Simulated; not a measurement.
System: chalcopyrite CdSnP2. Method: PBEsol (PAW).

Run with plane-wave cutoff 520 eV, 8×8×8 k mesh, Fermi–Dirac smearing 0.01 eV, scalar-relativistic PAW data made under PBE.

Shape and atoms are relaxed at each volume.

The direct gap at Γ against volume; x = 100 ln(V/25.055 Å³). One gap is withheld.

```tsv
V (Å³/atom)	x	gap (eV)
24.052	-4.09	0.537
24.554	-2.02	0.445
25.055	0.00	0.355
25.556	1.98	0.268
26.057	3.92	?
```

Question: Fit a straight line to the rows shown, give the volume deformation potential and predict the withheld gap.

Answer: Means of the 4 rows: x̄ = -1.032, ȳ = 0.4012 eV. Σ(x − x̄)(y − ȳ) = -0.9074 and Σ(x − x̄)² = 20.465, so the slope is -0.0443 eV per unit of x, and dE_g/d ln V = -4.4 eV. At x = 3.92: 0.4012 + (-0.0443) × (3.92 − (-1.032)) = 0.182 eV. The run gives 0.183 eV, 0.001 eV above the line.

Measured, for comparison: band gap 1.17 eV (temperature not stated, no zero-point or thermal correction, direct or pseudo-direct at Γ; as tabulated in Ghosh et al. (2024), arXiv:2401.16805).

Spin–orbit coupling is not included.

Note: the relaxation could not lower the start's symmetry, so the cell can be a saddle point above a distorted one.

The program is an electronic-structure code.
